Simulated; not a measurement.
# Al₂H₄S: single points with varied inputs

Aim: run Al₂H₄S under a spread of inputs, and see what each costs and gives.

Computed with an electronic-structure code, Gaussian basis. Level: the settings change from run to run.

## 1. The molecule

The geometry comes from an earlier relaxation with PBE0-D4 in a triple-zeta def2 set; it is a stationary point, not always the lowest conformer.

SMILES `[AlH2][S][AlH2]`, 7 atoms, charge 0, spin multiplicity 1.

Atoms are counted from 1 here; the program's logs count them from 0.

Bond lengths: Al1–S2 2.183 Å, Al1–H4 1.581 Å, Al1–H5 1.580 Å, S2–Al3 2.183 Å, Al3–H6 1.580 Å, Al3–H7 1.581 Å. Angles: S2–Al1–H4 120.5°, S2–Al1–H5 116.2°, H4–Al1–H5 123.3°, Al1–S2–Al3 101.4°, S2–Al3–H6 116.2°, S2–Al3–H7 120.5°, H6–Al3–H7 123.3°.

## 2. wB97X-V/6-31++G**

Set apart from the defaults: relativity set to scalar, the search for lower states set to light.

Contents of in.yaml:

```yaml
crystal:
  periodic: [false, false, false]
  atoms:
    - {symbol: Al, position_ang: [-1.436677, 0.374549, -0.794594]}
    - {symbol: S, position_ang: [-0.514276, 0.655043, 1.164193]}
    - {symbol: Al, position_ang: [1.409539, -0.337587, 0.881330]}
    - {symbol: H, position_ang: [-0.666336, -0.394292, -1.940672]}
    - {symbol: H, position_ang: [-2.885177, 0.978631, -0.976639]}
    - {symbol: H, position_ang: [2.385223, -0.335273, 2.123999]}
    - {symbol: H, position_ang: [1.769105, -1.009072, -0.503518]}
basis:
  gaussian: {orbitals: "6-31++G**"}
hamiltonian: {xc: {name: wB97X-V}, pseudopotentials: {relativity: scalar}}
scf: {lower_state_search: light}
```

The run is started by

```sh
$ dft run in.yaml --threads 2 --pin off --events-out ev --progress --plain --max-ram 4352MiB
```

The log of the run:

```text
Functional definition: wB97X-V
  name "wB97X-V"
  cite "Mardirossian & Head-Gordon, Phys. Chem. Chem. Phys. 16, 9904 (2014) doi:10.1039/C3CP54374A"
  cite "Becke, J. Chem. Phys. 107, 8554 (1997) doi:10.1063/1.475007"
  cite "Vydrov & Van Voorhis, J. Chem. Phys. 133, 244103 (2010) doi:10.1063/1.3521275"
  parameter omega = 0.3/bohr
  parameter cx = 0.167
  parameter cx1 = 0.603
  parameter cx2 = 1.194
  parameter css0 = 0.556
  parameter css1 = -0.257
  parameter cos0 = 1.219
  parameter cos1 = -1.850
  parameter b = 6.0
  parameter c = 0.01
  exchange = spin_sum(e_x_unif_sr(omega)*poly(b97_u_x, 1 - cx, cx1, cx2)) + cx*exact_x_sr(omega) + exact_x_lr(omega)
  correlation = spin_sum(e_c_pw_same_spin*poly(b97_u_same, css0, css1))
      + integral(e_c_pw_opposite_spin*poly(b97_u_opposite, cos0, cos1)) + vv10(b, c)
965 factors; their error is unknown
262 factors; integrals over basis functions are off by at most 2.1e-5 eV
mean field evaluation 1: about -24137.2915 eV, gradient 1.8e1 eV
mean field evaluation 2: about -24138.1169 eV, gradient 1.1e1 eV
mean field evaluation 4: about -24138.4710 eV, gradient 2.0e-1 eV
mean field evaluation 8: about -24138.5663 eV, gradient 2.4e-2 eV
mean field -24138.56632914 eV, -887.0759508880 hartree, gradient 5.3e-5 eV, S^2 0.000000; 0 other end points of the search recorded, 0 dependent functions left out
reference -24138.56632538 eV, -887.0759507499 hartree; 23, 23 occupied and 70, 70 virtual orbitals, 965 factors
Total energy: -24138.56632538 eV, -887.0759507499 hartree
Relativity: scalar
```

Run time: 5.5 s. Hardware: 2 threads of Arm Neoverse V2, shared host; peak memory 0.26 GiB.

## 3. PBE0-DH/6-31++G**

Options: coordinates scaled by 1.05.

Contents of in.yaml:

```yaml
crystal:
  periodic: [false, false, false]
  atoms:
    - {symbol: Al, position_ang: [-1.508511, 0.393276, -0.834324]}
    - {symbol: S, position_ang: [-0.539990, 0.687795, 1.222403]}
    - {symbol: Al, position_ang: [1.480016, -0.354466, 0.925397]}
    - {symbol: H, position_ang: [-0.699653, -0.414007, -2.037706]}
    - {symbol: H, position_ang: [-3.029435, 1.027562, -1.025471]}
    - {symbol: H, position_ang: [2.504484, -0.352036, 2.230199]}
    - {symbol: H, position_ang: [1.857560, -1.059526, -0.528693]}
basis:
  gaussian: {orbitals: "6-31++G**"}
hamiltonian: {xc: {name: PBE0-DH}}
```

The command is unchanged.

The log of the run:

```text
Functional definition: PBE0-DH
  name "PBE0-DH"
  cite "Brémond & Adamo, J. Chem. Phys. 135, 024106 (2011) doi:10.1063/1.3604569"
  cite "Perdew, Burke & Ernzerhof, Phys. Rev. Lett. 77, 3865 (1996) doi:10.1103/PhysRevLett.77.3865"
  parameter a = 1/2
  parameter c = 1/8
  exchange = (1 - a)*pbe_x + a*exact_x
  correlation = (1 - c)*pbe_c + c*(mp2_os + mp2_ss)
782 factors; integrals over basis functions are off by at most 1.1e-3 eV
mean field evaluation 1: about -24079.8376 eV, gradient 1.8e1 eV
mean field evaluation 2: about -24079.9687 eV, gradient 1.8e1 eV
mean field evaluation 4: about -24081.0556 eV, gradient 1.6e0 eV
mean field evaluation 8: about -24081.0703 eV, gradient 3.6e-2 eV
mean field evaluation 16: about -24081.0703 eV, gradient 1.0e-5 eV
mean field -24081.07028059 eV, -884.9630100761 hartree, gradient 2.4e-6 eV, S^2 0.000000; 0 other end points of the search recorded, 0 dependent functions left out
15 core orbitals not correlated: weight in the atoms' cores, before any rotation towards them, 1.000 or more for the frozen orbitals, at most 0.000 for the correlated occupied ones
reference -24081.07032265 eV, -884.9630116215 hartree; 8, 8 occupied and 70, 70 virtual orbitals, 782 factors
second order -8.59041479 eV of doubles, -0.00000000 eV of singles
Total energy: -24082.14412449 eV, -885.0024731116 hartree
```

Wall time 2 s (2 threads of Arm Neoverse V2, shared host).

## 4. r2SCAN50/cc-pVTZ

Set apart from the defaults: multiplicity 3, a grid of angular degree 11, high accuracy, the search for lower states set to light.

Contents of in.yaml:

```yaml
crystal:
  periodic: [false, false, false]
  atoms:
    - {symbol: Al, position_ang: [-1.436677, 0.374549, -0.794594]}
    - {symbol: S, position_ang: [-0.514276, 0.655043, 1.164193]}
    - {symbol: Al, position_ang: [1.409539, -0.337587, 0.881330]}
    - {symbol: H, position_ang: [-0.666336, -0.394292, -1.940672]}
    - {symbol: H, position_ang: [-2.885177, 0.978631, -0.976639]}
    - {symbol: H, position_ang: [2.385223, -0.335273, 2.123999]}
    - {symbol: H, position_ang: [1.769105, -1.009072, -0.503518]}
basis:
  gaussian: {orbitals: cc-pVTZ, final_grid: {core_spheres: 5, valence_spheres: 4, degree: 11}}
magnetization: {spin_polarized: true, initial_magnetization: 2}
hamiltonian: {xc: {name: r2SCAN50}}
accuracy: high
scf: {lower_state_search: light}
output: {forces: true}
```

Same command.

The log of the run:

```text
Functional definition: r2SCAN50
  name "r2SCAN50"
  cite "Bursch, Neugebauer, Ehlert & Grimme, J. Chem. Phys. 156, 134105 (2022) doi:10.1063/5.0086040"
  cite "Furness, Kaplan, Ning, Perdew & Sun, J. Phys. Chem. Lett. 11, 8208 (2020) doi:10.1021/acs.jpclett.0c02405"
  cite "Furness, Kaplan, Ning, Perdew & Sun, J. Phys. Chem. Lett. 11, 9248 (2020) doi:10.1021/acs.jpclett.0c03077"
  parent r2scan
  parameter a = 0.5
  parameter k0 = 0.174
  parameter k1 = 0.065
  parameter a1 = 4.9479
  exchange = (1 - a)*r2scan_x(k0 = k0, k1 = k1, a1 = a1) + a*exact_x
  correlation = r2scan_c
2712 factors; integrals over basis functions are off by at most 3.1e-9 eV
mean field evaluation 1: about -24087.1778 eV, gradient 1.1e1 eV
mean field evaluation 2: about -24087.1474 eV, gradient 1.2e1 eV
mean field evaluation 4: about -24088.1355 eV, gradient 9.5e-1 eV
mean field evaluation 8: about -24088.3234 eV, gradient 6.7e-1 eV
mean field evaluation 16: about -24089.0537 eV, gradient 1.3e0 eV
mean field evaluation 32: about -24089.0300 eV, gradient 1.4e-1 eV
mean field -24089.07550070 eV, -885.2571964889 hartree, gradient 3.5e-8 eV, S^2 2.015616; 6 other end points of the search recorded, 0 dependent functions left out
the calculation of the forces begins
reference -24089.07550375 eV, -885.2571966011 hartree; 24, 22 occupied and 134, 136 virtual orbitals, 2712 factors
Total energy: -24089.07550375 eV, -885.2571966011 hartree
Atom 0 at    -1.436677     0.374549    -0.794594 Å, force    -1.469636    -0.028953    -1.972164 eV/Å
Atom 1 at    -0.514276     0.655043     1.164193 Å, force    -0.492012     0.625991     1.101766 eV/Å
Atom 2 at     1.409539    -0.337587     0.881330 Å, force     2.251344    -0.964942     0.222026 eV/Å
Atom 3 at    -0.666336    -0.394292    -1.940672 Å, force     0.095353     0.067165     0.306254 eV/Å
Atom 4 at    -2.885177     0.978631    -0.976639 Å, force     0.169422     0.013251     0.259845 eV/Å
Atom 5 at     2.385223    -0.335273     2.123999 Å, force    -0.282062     0.129418    -0.007783 eV/Å
Atom 6 at     1.769105    -1.009072    -0.503518 Å, force    -0.272408     0.158069     0.090056 eV/Å
Dipole moment:    -0.110371     0.140560     0.247128 e Å
```

Run time: 33 s. Hardware: 2 threads of Arm Neoverse V2, shared host; peak memory 0.82 GiB.

Largest force 2.460 eV/Å, dipole 1.46 D, ⟨S²⟩ 2.016.

## 5. r2SCAN50/aug-cc-pVDZ

Set apart from the defaults: a grid of angular degree 47, D3(BJ) dispersion.

in.yaml, as its differences from that of step 4:

```diff
@@ -11,7 +11,3 @@
 basis:
-  gaussian: {orbitals: cc-pVTZ, final_grid: {core_spheres: 5, valence_spheres: 4, degree: 11}}
-magnetization: {spin_polarized: true, initial_magnetization: 2}
-hamiltonian: {xc: {name: r2SCAN50}}
-accuracy: high
-scf: {lower_state_search: light}
-output: {forces: true}
+  gaussian: {orbitals: aug-cc-pVDZ, final_grid: {core_spheres: 20, valence_spheres: 16, degree: 47}}
+hamiltonian: {xc: {name: r2SCAN50}, dispersion: d3bj}
```

The command is unchanged.

The log of the run:

```text
Warning: the engine holds no damping parameters fitted to this dispersion correction and functional, so the run takes those fitted to r2scan50 beside the three-body term, which d3bj leaves out (hamiltonian.dispersion, under Limitations)
Functional definition: r2SCAN50
  name "r2SCAN50"
  cite "Bursch, Neugebauer, Ehlert & Grimme, J. Chem. Phys. 156, 134105 (2022) doi:10.1063/5.0086040"
  cite "Furness, Kaplan, Ning, Perdew & Sun, J. Phys. Chem. Lett. 11, 8208 (2020) doi:10.1021/acs.jpclett.0c02405"
  cite "Furness, Kaplan, Ning, Perdew & Sun, J. Phys. Chem. Lett. 11, 9248 (2020) doi:10.1021/acs.jpclett.0c03077"
  parent r2scan
  parameter a = 0.5
  parameter k0 = 0.174
  parameter k1 = 0.065
  parameter a1 = 4.9479
  exchange = (1 - a)*r2scan_x(k0 = k0, k1 = k1, a1 = a1) + a*exact_x
  correlation = r2scan_c
1402 factors; their error is unknown
mean field evaluation 1: about -24091.7746 eV, gradient 1.7e1 eV
mean field evaluation 2: about -24092.2664 eV, gradient 1.2e1 eV
mean field evaluation 4: about -24092.7043 eV, gradient 4.3e-1 eV
mean field evaluation 8: about -24093.0966 eV, gradient 2.6e-3 eV
mean field -24093.09662832 eV, -885.4049702033 hartree, gradient 7.6e-6 eV, S^2 0.000000; 0 other end points of the search recorded, 0 dependent functions left out
reference -24093.09664227 eV, -885.4049707158 hartree; 23, 23 occupied and 94, 94 virtual orbitals, 1402 factors
Total energy: -24093.15435575 eV, -885.4070916472 hartree
```

Run time: 5.5 s. Hardware: 2 threads of Arm Neoverse V2, shared host; peak memory 0.27 GiB.

## 6. wB97X/aug-cc-pVDZ

in.yaml, as its differences from that of step 5:

```diff
@@ -11,3 +11,4 @@
 basis:
-  gaussian: {orbitals: aug-cc-pVDZ, final_grid: {core_spheres: 20, valence_spheres: 16, degree: 47}}
-hamiltonian: {xc: {name: r2SCAN50}, dispersion: d3bj}
+  gaussian: {orbitals: aug-cc-pVDZ}
+hamiltonian: {xc: {name: wB97X}}
+output: {forces: true}
```

Launched as before.

The log of the run:

```text
Functional definition: wB97X
  name "wB97X"
  cite "Chai & Head-Gordon, J. Chem. Phys. 128, 084106 (2008) doi:10.1063/1.2834918"
  cite "Becke, J. Chem. Phys. 107, 8554 (1997) doi:10.1063/1.475007"
  parameter omega = 0.3/bohr
  parameter cx = 0.157706
  parameter cx1 = 0.726479
  parameter cx2 = 1.04760
  parameter cx3 = -5.70635
  parameter cx4 = 13.2794
  parameter css1 = -4.33879
  parameter css2 = 18.2308
  parameter css3 = -31.7430
  parameter css4 = 17.2901
  parameter cos1 = 2.37031
  parameter cos2 = -11.3995
  parameter cos3 = 6.58405
  parameter cos4 = -3.78132
  # The coefficients of nought are those of the uniform gas.
  exchange = spin_sum(e_x_unif_sr(omega)*poly(b97_u_x, 1 - cx, cx1, cx2, cx3, cx4)) + cx*exact_x_sr(omega)
      + exact_x_lr(omega)
  correlation = spin_sum(e_c_pw_same_spin*poly(b97_u_same, 1, css1, css2, css3, css4))
      + integral(e_c_pw_opposite_spin*poly(b97_u_opposite, 1, cos1, cos2, cos3, cos4))
1158 factors; integrals over basis functions are off by at most 4.0e-4 eV
500 factors; integrals over basis functions are off by at most 1.1e-5 eV
mean field evaluation 1: about -24094.1876 eV, gradient 1.9e1 eV
mean field evaluation 2: about -24095.0765 eV, gradient 1.1e1 eV
mean field evaluation 4: about -24095.4717 eV, gradient 2.5e-1 eV
mean field evaluation 8: about -24095.4802 eV, gradient 1.5e-2 eV
mean field -24095.48022239 eV, -885.4925656697 hartree, gradient 2.2e-5 eV, S^2 0.000000; 0 other end points of the search recorded, 0 dependent functions left out
the calculation of the forces begins
reference -24095.48016677 eV, -885.4925636257 hartree; 23, 23 occupied and 94, 94 virtual orbitals, 1158 factors
Total energy: -24095.48016677 eV, -885.4925636257 hartree
Atom 0 at    -1.436677     0.374549    -0.794594 Å, force    -0.186073     0.006825    -0.221366 eV/Å
Atom 1 at    -0.514276     0.655043     1.164193 Å, force    -0.087954     0.111782     0.197055 eV/Å
Atom 2 at     1.409539    -0.337587     0.881330 Å, force     0.265209    -0.105936     0.044596 eV/Å
Atom 3 at    -0.666336    -0.394292    -1.940672 Å, force     0.028088    -0.014622    -0.003276 eV/Å
Atom 4 at    -2.885177     0.978631    -0.976639 Å, force    -0.020360     0.007379    -0.004752 eV/Å
Atom 5 at     2.385223    -0.335273     2.123999 Å, force     0.015126    -0.001595     0.016234 eV/Å
Atom 6 at     1.769105    -1.009072    -0.503518 Å, force    -0.014036    -0.003833    -0.028491 eV/Å
Dipole moment:     0.075592    -0.096587    -0.169392 e Å
```

Run time: 7 s. Hardware: 2 threads of Arm Neoverse V2, shared host; peak memory 0.36 GiB.

Largest force 0.289 eV/Å, dipole 1.00 D.

(Continued in part 2 of 2.)
